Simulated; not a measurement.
Rock-salt SrS was calculated with r²SCAN+rVV10 (plane waves, PAW).

Run with plane-wave cutoff 560 eV, 10×10×10 k mesh, Fermi–Dirac smearing 0.01 eV, scalar-relativistic PAW data made under PBE.

A third-order Birch–Murnaghan fit to the energies gives V0 = 27.217 Å³/atom, B0 = 54.3 GPa, B′ = 4.3.

```
V (Å³/atom)     P (GPa)
-----------  ----------
25.584       (withheld)
26.128             2.42
26.673             1.15
27.217             0.00
27.761       (withheld)
28.306            -1.96
28.850       (withheld)
```

Estimate the withheld pressures from this fit; the answers are the runs' own values.


- 25.584, P (GPa): 3.84
- 27.761, P (GPa): -1.03
- 28.850, P (GPa): -2.79

The formula P = (3/2) B0 (x^(7/3) − x^(5/3)) [1 + (3/4)(B′ − 4)(x^(2/3) − 1)] with x = V0/V meets the computed pressures within 0.01 GPa when these rounded values are put in.

Measured, for comparison: equilibrium volume per atom 27.32 Å³/atom (temperature not stated, no zero-point or thermal correction; as tabulated in Roshan et al. (2021), arXiv:2110.13857). Computed (rounded) less measured: equilibrium volume per atom -0.4 %. A static lattice is as a rule a little smaller and stiffer than an uncorrected measurement, which narrows the difference in the equilibrium volume per atom and would widen misses of the other sign.
